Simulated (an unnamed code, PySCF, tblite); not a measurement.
**How well does each level of theory give the band gap of zinc-blende AlN (metastable phase)?**

Reference value: 5.34 eV (measured, temperature not stated, no zero-point or thermal correction; as tabulated in Deguchi et al. (2016), arXiv:1512.06930).

Task: What do GFN1-xTB, LDA, BLYP, PBE, PBE-D3(BJ), PBEsol-D3(BJ), r²SCAN-D4, r²SCAN+rVV10, HSE06-D3(BJ), Hartree–Fock, evGW@PBE, G0W0@PBE give, and how far is each from the reference?

Result: 
```
level (code)                  value (eV)  cell (Å³/atom)  difference (eV)
----------------------  ----------------  --------------  ---------------
GFN1-xTB (tblite)                   0.00           12.94            -5.34
LDA (unnamed code)             3.24 (indirect)           10.50            -2.10
BLYP (unnamed code)            3.68 (indirect)           10.50            -1.66
PBE (unnamed code)             3.32 (indirect)           10.50            -2.02
PBE-D3(BJ) (unnamed code)      3.32 (indirect)           10.45            -2.02
PBEsol-D3(BJ) (unnamed code)   3.20 (indirect)           10.31            -2.14
r²SCAN-D4 (unnamed code)       3.95 (indirect)           10.35            -1.39
r²SCAN+rVV10 (unnamed code)    3.90 (indirect)           10.39            -1.44
HSE06-D3(BJ) (unnamed code)    4.58 (indirect)           10.16            -0.76
Hartree–Fock (unnamed code)   12.04 (indirect)           10.50            +6.70
evGW@PBE (PySCF)              5.79 ± 0.3           10.50            +0.45
G0W0@PBE (PySCF)             5.05 ± 0.09           10.50            -0.29
```

Leaving aside GFN1-xTB (doubt noted below): Once the reference is moved by up to 0.37 eV (a margin picked here for doubts on the reference and the settings, and for temperature and zero-point motion) and values within 0.03 eV count as equal, the nearest can be G0W0@PBE (-0.29 eV) or evGW@PBE (+0.45 eV). Farthest off among them: Hartree–Fock (+6.70 eV).

Semilocal Kohn–Sham gaps run low as a rule, and all computed gaps are for a static lattice, while measured ones hold electron–phonon shifts unless said otherwise. A gap of zero means that the bands touch or overlap; how far they overlap is not shown.  A ± on a computed value is a rough bar: the spread of its extrapolation, a floor set from checks against published values, or a statistical error. GFN1-xTB: the method was fitted mainly to molecules. Values are at the level's own relaxed cell; LDA at the measured cell; BLYP at the measured cell; PBE at the measured cell; Hartree–Fock at the measured cell; evGW@PBE at the measured cell; G0W0@PBE at the measured cell. Cutoffs and k meshes differ between the levels. The unnamed code's density-functional and Hartree–Fock values are scalar-relativistic unless marked +SOC, with PAW data made under PBE.

Differences are worked out from the printed values.

The unnamed code is a program for electronic structure.
